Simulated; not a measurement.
# CHAl (triplet): correlated methods under varied settings at angle C2–Al1–H3 = 90.6°

What do other methods and options give for CHAl (triplet) at this geometry, and how long do they take?

Program: an electronic-structure code, Gaussian basis. Level of theory: the settings change from run to run. These are calculated values, not measurements.

15 further runs of the same task are left out: 14 that didn't finish, 1 set aside as unsound or not needed.

**1. What is computed**

The geometry derives from a PBE0/def2-TZVP stationary point (not a proven minimum). One angle is set to the value named; bond lengths are kept.

3 atoms, charge 0, spin multiplicity 3.

Atoms are counted from 1 here; the program's logs count them from 0.

Bond lengths: Al1–C2 1.916 Å, Al1–H3 1.601 Å. Angles: C2–Al1–H3 90.6°.

Geometry (Å):

```tsv
atom	x (Å)	y (Å)	z (Å)
Al1	-0.4331	0.0000	0.3803
C2	0.9148	0.0000	-0.9817
H3	0.6930	0.0000	1.5182
```

**2. NEVPT2(2,4)/def2-SVP**

Contents of in.yaml:

```yaml
crystal:
  periodic: [false, false, false]
  atoms:
    - {symbol: Al, position_ang: [-0.433087, 0.000000, 0.380299]}
    - {symbol: C, position_ang: [0.914758, 0.000000, -0.981735]}
    - {symbol: H, position_ang: [0.692977, 0.000000, 1.518218]}
basis:
  gaussian: {orbitals: def2-SVP}
magnetization: {spin_polarized: false, initial_magnetization: 2}
correlation: {method: sc_nevpt2, electrons: valence, active_space: {window: {electrons: 2, orbitals: 4}}}
```

Command:

```sh
$ dft run in.yaml --threads 1 --pin off --events-out ev --progress --plain --max-ram 2393MiB
```

What it wrote:

```text
Functional definition: HF
  name "HF"
  cite "Fock, Z. Phys. 61, 126 (1930) doi:10.1007/BF01340294"
  parent pbe
  exchange = exact_x
  correlation = 0
355 factors; integrals over basis functions are off by at most 8.3e-4 eV
mean field evaluation 1: about -7618.7554 eV, gradient 1.1e1 eV
mean field evaluation 2: about -7618.7603 eV, gradient 1.1e1 eV
mean field evaluation 4: about -7619.8252 eV, gradient 3.5e0 eV
mean field evaluation 8: about -7620.0591 eV, gradient 3.4e-1 eV
mean field evaluation 16: about -7617.8382 eV, gradient 1.4e1 eV
mean field evaluation 32: about -7619.9181 eV, gradient 7.7e-3 eV
mean field evaluation 64: about -7619.3684 eV, gradient 3.5e0 eV
mean field evaluation 96: about -7618.8499 eV, gradient 3.4e0 eV
mean field -7620.06146301 eV, -280.0320937025 hartree, gradient 7.5e-6 eV, S^2 2.000000; 14 other end points of the search recorded, 0 dependent functions left out
reference -7620.06146301 eV, -280.0320937025 hartree; 11, 9 occupied and 26, 28 virtual orbitals, 355 factors
state -7620.18679405 eV, -280.0366995333 hartree
state -7620.18679405 eV, -280.0366995333 hartree; corrected -7623.93019472 eV, -280.1742669704 hartree
state -7619.99971517 eV, -280.0298245111 hartree
state -7619.99971517 eV, -280.0298245111 hartree; corrected -7623.49292061 eV, -280.1581974432 hartree
state -7620.18679405 eV, -280.0366995333 hartree; corrected -7623.93019472 eV, -280.1742669704 hartree
Total energy: -7623.93019472 eV, -280.1742669704 hartree
```

It took 0.78 s on 1 thread of AMD EPYC 9R45, shared host.

From the report: 8 determinants; active occupations 1.00, 1.00, 0.00, 0.00.

**3. BCCD on UHF/6-31G**

Contents of in.yaml:

```yaml
crystal:
  periodic: [false, false, false]
  atoms:
    - {symbol: Al, position_ang: [-0.433087, 0.000000, 0.380299]}
    - {symbol: C, position_ang: [0.914758, 0.000000, -0.981735]}
    - {symbol: H, position_ang: [0.692977, 0.000000, 1.518218]}
basis:
  gaussian: {orbitals: 6-31G}
magnetization: {spin_polarized: true, initial_magnetization: 2}
correlation: {method: bccd, electrons: all}
scf: {lower_state_search: off}
output: {forces: true}
```

Same command.

What it wrote:

```text
Functional definition: HF
  name "HF"
  cite "Fock, Z. Phys. 61, 126 (1930) doi:10.1007/BF01340294"
  parent pbe
  exchange = exact_x
  correlation = 0
these checks for a lower state are left out or cut short: starts, cluster_reference, orbital_swaps, neighbouring_geometries, increment
297 factors; integrals over basis functions are off by at most 1.5e-4 eV
mean field evaluation 1: about -7621.0279 eV, gradient 8.1e0 eV
mean field evaluation 2: about -7621.0307 eV, gradient 8.1e0 eV
mean field evaluation 4: about -7622.0684 eV, gradient 2.3e0 eV
mean field evaluation 8: about -7622.1222 eV, gradient 7.0e-1 eV
mean field evaluation 16: about -7623.4042 eV, gradient 2.7e-6 eV
mean field -7623.40419881 eV, -280.1549369773 hartree, gradient 2.1e-6 eV, S^2 2.847598; 0 other end points of the search recorded, 0 dependent functions left out
reference -7623.40419881 eV, -280.1549369773 hartree; 11, 9 occupied and 13, 15 virtual orbitals, 297 factors
second order -1.63024950 eV of doubles, -0.00000000 eV of singles
cycle   1  -1.99512704 eV  change   -3.6e-1 eV  update   7.1e-2
cycle   2  -2.23559209 eV  change   -2.4e-1 eV  update   4.3e-2
cycle   3  -2.29212775 eV  change   -5.7e-2 eV  update   2.9e-2
cycle   4  -2.32763684 eV  change   -3.6e-2 eV  update   2.3e-2
cycle   5  -2.38081436 eV  change   -5.3e-2 eV  update   1.7e-2
cycle   6  -2.38042952 eV  change    3.8e-4 eV  update   1.4e-2
cycle   7  -2.40169750 eV  change   -2.1e-2 eV  update   1.1e-2
cycle   8  -2.40007727 eV  change    1.6e-3 eV  update   7.6e-3
cycle   9  -2.39270132 eV  change    7.4e-3 eV  update   5.0e-3
cycle  10  -2.38371732 eV  change    9.0e-3 eV  update   3.1e-3
cycle  11  -2.38728183 eV  change   -3.6e-3 eV  update   1.6e-3
cycle  12  -2.37889675 eV  change    8.4e-3 eV  update   1.1e-3
cycle  13  -2.38459374 eV  change   -5.7e-3 eV  update   1.1e-3
cycle  14  -2.38498378 eV  change   -3.9e-4 eV  update   5.4e-4
cycle  15  -2.38591478 eV  change   -9.3e-4 eV  update   3.3e-4
cycle  16  -2.38664680 eV  change   -7.3e-4 eV  update   1.6e-4
cycle  17  -2.38652909 eV  change    1.2e-4 eV  update   7.9e-5
cycle  18  -2.38635962 eV  change    1.7e-4 eV  update   4.5e-5
cycle  19  -2.38633890 eV  change    2.1e-5 eV  update   2.4e-5
cycle  20  -2.38633336 eV  change    5.5e-6 eV  update   1.3e-5
cycle  21  -2.38632904 eV  change    4.3e-6 eV  update   7.5e-6
cycle  22  -2.38632493 eV  change    4.1e-6 eV  update   5.3e-6
cycle  23  -2.38632327 eV  change    1.7e-6 eV  update   3.6e-6
cycle  24  -2.38632371 eV  change   -4.4e-7 eV  update   2.8e-6
cycle  25  -2.38632478 eV  change   -1.1e-6 eV  update   2.1e-6
cycle  26  -2.38632523 eV  change   -4.5e-7 eV  update   1.5e-6
cycle  27  -2.38632580 eV  change   -5.7e-7 eV  update   6.9e-7
the calculation of the forces begins
Total energy: -7625.79052461 eV, -280.2426328328 hartree
Atom 0 at    -0.433087     0.000000     0.380299 Å, force    -0.247416    -0.000000     0.090243 eV/Å
Atom 1 at     0.914758     0.000000    -0.981735 Å, force     0.245037    -0.000000    -1.034448 eV/Å
Atom 2 at     0.692977     0.000000     1.518218 Å, force     0.002379    -0.000000     0.944205 eV/Å
Dipole moment:    -0.358922    -0.000000     0.195179 e Å
Checks for a lower state left out: starts, cluster_reference, orbital_swaps, neighbouring_geometries, increment
```

Wall time 1.2 s (1 thread of AMD EPYC 9R45, shared host).

From the report: ⟨S²⟩ of the determinant 2.848 (pure triplet: 2.00); correlation -2.3863 eV; largest double amplitude 0.17. The determinant is far from a pure spin state, so its energy mixes those of several spin states (harmless only where they are near-degenerate, as at dissociation).

**4. MRCISD+Q(relaxed)(4,5)/6-31G**

Contents of in.yaml:

```yaml
crystal:
  periodic: [false, false, false]
  atoms:
    - {symbol: Al, position_ang: [-0.433087, 0.000000, 0.380299]}
    - {symbol: C, position_ang: [0.914758, 0.000000, -0.981735]}
    - {symbol: H, position_ang: [0.692977, 0.000000, 1.518218]}
basis:
  gaussian: {orbitals: 6-31G}
magnetization: {spin_polarized: false, initial_magnetization: 2}
correlation: {method: fic_mrcisd_q_relaxed, electrons: all, active_space: {window: {electrons: 4, orbitals: 5}}}
```

Same command.

What it wrote:

```text
Functional definition: HF
  name "HF"
  cite "Fock, Z. Phys. 61, 126 (1930) doi:10.1007/BF01340294"
  parent pbe
  exchange = exact_x
  correlation = 0
297 factors; integrals over basis functions are off by at most 1.5e-4 eV
mean field evaluation 1: about -7620.9858 eV, gradient 8.8e0 eV
mean field evaluation 2: about -7620.9886 eV, gradient 8.8e0 eV
mean field evaluation 4: about -7621.8749 eV, gradient 3.4e0 eV
mean field evaluation 8: about -7622.0898 eV, gradient 2.0e-1 eV
mean field evaluation 16: about -7620.0678 eV, gradient 8.1e0 eV
mean field evaluation 32: about -7621.8189 eV, gradient 1.5e-6 eV
mean field evaluation 64: about -7621.0242 eV, gradient 5.8e-1 eV
mean field evaluation 96: about -7621.7585 eV, gradient 1.3e0 eV
mean field -7622.09064949 eV, -280.1066649303 hartree, gradient 1.7e-6 eV, S^2 2.000000; 15 other end points of the search recorded, 0 dependent functions left out
reference -7622.09064949 eV, -280.1066649303 hartree; 11, 9 occupied and 13, 15 virtual orbitals, 297 factors
state -7623.68977037 eV, -280.1654315386 hartree
contracted CI cycle   1: correlation 0.00000000 eV, 0.0000000000 hartree, residual 1.09e1 eV
contracted CI cycle   2: correlation -2.01522602 eV, -0.0740581904 hartree, residual 2.37e0 eV
contracted CI cycle   3: correlation -2.13776732 eV, -0.0785614999 hartree, residual 9.51e-1 eV
contracted CI cycle   4: correlation -2.16012229 eV, -0.0793830299 hartree, residual 5.26e-1 eV
contracted CI cycle   5: correlation -2.16758778 eV, -0.0796573817 hartree, residual 2.55e-1 eV
contracted CI cycle   6: correlation -2.16986382 eV, -0.0797410247 hartree, residual 1.55e-1 eV
contracted CI cycle   7: correlation -2.17051149 eV, -0.0797648262 hartree, residual 7.15e-2 eV
contracted CI cycle   8: correlation -2.17067281 eV, -0.0797707543 hartree, residual 3.70e-2 eV
contracted CI cycle   9: correlation -2.17070974 eV, -0.0797721115 hartree, residual 1.69e-2 eV
contracted CI cycle  10: correlation -2.17071806 eV, -0.0797724173 hartree, residual 8.13e-3 eV
contracted CI cycle  11: correlation -2.17071967 eV, -0.0797724765 hartree, residual 3.86e-3 eV
contracted CI cycle  12: correlation -2.17072008 eV, -0.0797724916 hartree, residual 2.01e-3 eV
state -7623.68977037 eV, -280.1654315386 hartree; corrected -7626.00986808 eV, -280.2506935567 hartree
Total energy: -7626.00986808 eV, -280.2506935567 hartree
```

Wall time 1.1 s (1 thread of AMD EPYC 9R45, shared host).

From the report: 48 determinants; active occupations 1.66, 1.00, 0.99, 0.34, 0.01.

**5. NEVPT2(4,4)/6-31G**

Contents of in.yaml:

```yaml
crystal:
  periodic: [false, false, false]
  atoms:
    - {symbol: Al, position_ang: [-0.433087, 0.000000, 0.380299]}
    - {symbol: C, position_ang: [0.914758, 0.000000, -0.981735]}
    - {symbol: H, position_ang: [0.692977, 0.000000, 1.518218]}
basis:
  gaussian: {orbitals: 6-31G, fitting: {mean_field: def2-universal-jkfit}}
magnetization: {spin_polarized: false, initial_magnetization: 2}
correlation: {method: sc_nevpt2, electrons: valence, active_space: {window: {electrons: 4, orbitals: 4}}}
```

Launched as before.

What it wrote:

```text
Functional definition: HF
  name "HF"
  cite "Fock, Z. Phys. 61, 126 (1930) doi:10.1007/BF01340294"
  parent pbe
  exchange = exact_x
  correlation = 0
221 factors; integrals over basis functions are off by at most 1.0e-1 eV
mean field evaluation 1: about -7620.9889 eV, gradient 8.8e0 eV
mean field evaluation 2: about -7621.6267 eV, gradient 5.3e0 eV
mean field evaluation 4: about -7622.0335 eV, gradient 1.2e0 eV
mean field evaluation 8: about -7622.0902 eV, gradient 7.8e-7 eV
mean field evaluation 16: about -7620.9772 eV, gradient 4.1e0 eV
mean field evaluation 32: about -7620.6271 eV, gradient 1.8e0 eV
mean field evaluation 64: about -7620.9772 eV, gradient 4.1e0 eV
mean field -7622.09022674 eV, -280.1066493943 hartree, gradient 7.8e-7 eV, S^2 2.000000; 15 other end points of the search recorded, 0 dependent functions left out
reference -7622.09022674 eV, -280.1066493943 hartree; 11, 9 occupied and 13, 15 virtual orbitals, 221 factors
state -7623.56882254 eV, -280.1609867877 hartree
state -7623.56882254 eV, -280.1609867877 hartree; corrected -7625.10305471 eV, -280.2173687800 hartree
Total energy: -7625.10305471 eV, -280.2173687800 hartree
```

Run time: 0.36 s. Hardware: 1 thread of AMD EPYC 9R45, shared host.

From the report: 18 determinants; active occupations 1.60, 1.00, 1.00, 0.40.

**6. BCCD on UHF/6-31G**

Contents of in.yaml:

```yaml
crystal:
  periodic: [false, false, false]
  atoms:
    - {symbol: Al, position_ang: [-0.433087, 0.000000, 0.380299]}
    - {symbol: C, position_ang: [0.914758, 0.000000, -0.981735]}
    - {symbol: H, position_ang: [0.692977, 0.000000, 1.518218]}
basis:
  gaussian: {orbitals: 6-31G}
magnetization: {spin_polarized: true, initial_magnetization: 2}
correlation: {method: bccd, electrons: valence}
accuracy: high
```

Same command.

What it wrote:

```text
Functional definition: HF
  name "HF"
  cite "Fock, Z. Phys. 61, 126 (1930) doi:10.1007/BF01340294"
  parent pbe
  exchange = exact_x
  correlation = 0
543 factors; integrals over basis functions are off by at most 2.4e-9 eV
mean field evaluation 1: about -7621.0272 eV, gradient 8.1e0 eV
mean field evaluation 2: about -7621.0306 eV, gradient 8.1e0 eV
mean field evaluation 4: about -7622.0687 eV, gradient 2.3e0 eV
mean field evaluation 8: about -7622.1223 eV, gradient 7.0e-1 eV
mean field evaluation 16: about -7623.4043 eV, gradient 3.3e-6 eV
mean field evaluation 32: about -7623.4043 eV, gradient 1.7e-7 eV
mean field evaluation 64: about -7622.1504 eV, gradient 8.3e-3 eV
mean field evaluation 96: about -7622.4877 eV, gradient 2.5e-4 eV
mean field evaluation 128: about -7621.4221 eV, gradient 1.9e-1 eV
mean field evaluation 160: about -7622.2233 eV, gradient 1.3e0 eV
mean field evaluation 192: about -7622.4877 eV, gradient 5.6e-4 eV
mean field evaluation 224: about -7615.9992 eV, gradient 7.0e0 eV
mean field evaluation 256: about -7621.8816 eV, gradient 1.3e-3 eV
mean field evaluation 288: about -7620.8529 eV, gradient 4.6e-2 eV
mean field evaluation 320: about -7621.5774 eV, gradient 4.3e-3 eV
mean field evaluation 352: about -7621.0551 eV, gradient 1.4e-4 eV
mean field evaluation 384: about -7621.7733 eV, gradient 1.9e-1 eV
mean field evaluation 416: about -7621.7955 eV, gradient 1.9e-4 eV
mean field evaluation 448: about -7621.0329 eV, gradient 2.4e-1 eV
mean field evaluation 480: about -7621.4483 eV, gradient 1.5e0 eV
mean field evaluation 512: about -7621.8816 eV, gradient 6.2e-3 eV
mean field evaluation 544: about -7621.0373 eV, gradient 5.7e-3 eV
mean field evaluation 576: about -7621.4068 eV, gradient 2.1e-1 eV
mean field evaluation 608: about -7620.6938 eV, gradient 8.8e-1 eV
mean field evaluation 640: about -7622.2208 eV, gradient 1.6e0 eV
mean field -7623.40434138 eV, -280.1549422166 hartree, gradient 2.0e-8 eV, S^2 2.847599; 16 other end points of the search recorded, 0 dependent functions left out
determinant -7623.40434138 eV, -280.1549422166 hartree, with singles and doubles -7625.64369040 eV, -280.2372367754 hartree
determinant -7622.48772696 eV, -280.1212572580 hartree, with singles and doubles -7625.39265224 eV, -280.2280112932 hartree
determinant -7621.88159210 eV, -280.0989822126 hartree, with singles and doubles -7624.37152436 eV, -280.1904855355 hartree
determinant -7621.79552183 eV, -280.0958191889 hartree, with singles and doubles -7624.52388352 eV, -280.1960846314 hartree
determinant -7621.57741773 eV, -280.0878040110 hartree, with singles and doubles -7624.03101115 eV, -280.1779719059 hartree
determinant -7621.40748088 eV, -280.0815589466 hartree, with singles and doubles -7623.94942509 eV, -280.1749736736 hartree
determinant -7621.05511093 eV, -280.0686095901 hartree, with singles and doubles -7623.61938627 eV, -280.1628449707 hartree
determinant -7621.03734084 eV, -280.0679565512 hartree, with singles and doubles -7624.07769980 eV, -280.1796876821 hartree
determinant -7620.84450783 eV, -280.0608700687 hartree, with singles and doubles -7623.77527196 eV, -280.1685736641 hartree
determinant -7623.40434138 eV, -280.1549422166 hartree, with singles and doubles -7625.70719810 eV, -280.2395706400 hartree
determinant -7622.48772696 eV, -280.1212572580 hartree, with singles and doubles -7625.58770115 eV, -280.2351792083 hartree
6 core orbitals not correlated: weight in the atoms' cores, before any rotation towards them, 1.000 or more for the frozen orbitals, at most 0.000 for the correlated occupied ones
reference -7623.40434138 eV, -280.1549422166 hartree; 5, 3 occupied and 13, 15 virtual orbitals, 543 factors
second order -1.50920015 eV of doubles, -0.00000000 eV of singles
cycle   1  -2.34984384 eV  change   -4.7e-2 eV  update   6.0e-2
cycle   2  -2.31296121 eV  change    3.7e-2 eV  update   2.2e-2
cycle   3  -2.28260978 eV  change    3.0e-2 eV  update   1.3e-2
cycle   4  -2.27051719 eV  change    1.2e-2 eV  update   7.3e-3
cycle   5  -2.26870492 eV  change    1.8e-3 eV  update   4.2e-3
cycle   6  -2.26966171 eV  change   -9.6e-4 eV  update   2.7e-3
cycle   7  -2.27028047 eV  change   -6.2e-4 eV  update   1.9e-3
cycle   8  -2.26997931 eV  change    3.0e-4 eV  update   1.3e-3
cycle   9  -2.26997775 eV  change    1.6e-6 eV  update   7.5e-4
cycle  10  -2.27030620 eV  change   -3.3e-4 eV  update   4.4e-4
cycle  11  -2.27043488 eV  change   -1.3e-4 eV  update   3.0e-4
cycle  12  -2.27045364 eV  change   -1.9e-5 eV  update   2.2e-4
cycle  13  -2.27060252 eV  change   -1.5e-4 eV  update   1.6e-4
cycle  14  -2.27082612 eV  change   -2.2e-4 eV  update   1.1e-4
cycle  15  -2.27078409 eV  change    4.2e-5 eV  update   8.0e-5
cycle  16  -2.27075379 eV  change    3.0e-5 eV  update   5.3e-5
cycle  17  -2.27076286 eV  change   -9.1e-6 eV  update   3.1e-5
cycle  18  -2.27076742 eV  change   -4.6e-6 eV  update   1.8e-5
cycle  19  -2.27076699 eV  change    4.2e-7 eV  update   6.7e-6
cycle  20  -2.27076655 eV  change    4.4e-7 eV  update   4.2e-6
cycle  21  -2.27077015 eV  change   -3.6e-6 eV  update   2.8e-6
cycle  22  -2.27077194 eV  change   -1.8e-6 eV  update   1.2e-6
cycle  23  -2.27077186 eV  change    8.2e-8 eV  update   5.5e-7
cycle  24  -2.27077199 eV  change   -1.3e-7 eV  update   3.4e-7
cycle  25  -2.27077209 eV  change   -1.0e-7 eV  update   2.4e-7
cycle  26  -2.27077233 eV  change   -2.3e-7 eV  update   1.6e-7
cycle  27  -2.27077230 eV  change    2.6e-8 eV  update   9.9e-8
cycle  28  -2.27077242 eV  change   -1.2e-7 eV  update   6.8e-8
cycle  29  -2.27077229 eV  change    1.3e-7 eV  update   1.3e-7
cycle  30  -2.27077229 eV  change  -3.1e-10 eV  update   7.3e-8
cycle  31  -2.27077231 eV  change   -1.8e-8 eV  update   4.1e-8
cycle  32  -2.27077231 eV  change    1.1e-9 eV  update   2.1e-8
cycle  33  -2.27077230 eV  change    4.7e-9 eV  update   9.2e-9
cycle  34  -2.27077231 eV  change   -2.9e-9 eV  update   4.6e-9
cycle  35  -2.27077231 eV  change   -2.0e-9 eV  update   2.8e-9
cycle  36  -2.27077231 eV  change  -4.9e-10 eV  update   1.7e-9
cycle  37  -2.27077231 eV  change  -1.6e-11 eV  update  9.5e-10
cycle  38  -2.27077231 eV  change  -3.8e-10 eV  update  5.9e-10
cycle  39  -2.27077231 eV  change  -4.3e-10 eV  update  3.5e-10
cycle  40  -2.27077231 eV  change  -1.8e-10 eV  update  2.0e-10
WARN: the results are in doubt because among natural orbitals full CI differs from the method by -0.133 eV
Total energy: -7625.67511369 eV, -280.2383915597 hartree
In doubt: among natural orbitals full CI differs from the method by -0.133 eV
```

It took 1.5 s on 1 thread of AMD EPYC 9R45, shared host.

From the report: ⟨S²⟩ of the determinant 2.848 (pure triplet: 2.00); correlation -2.2708 eV; largest double amplitude 0.17. The determinant is far from a pure spin state, so its energy mixes those of several spin states (harmless only where they are near-degenerate, as at dissociation). Mind the lines of doubt at the end of the log.

(Part 1 of 2 ends here.)
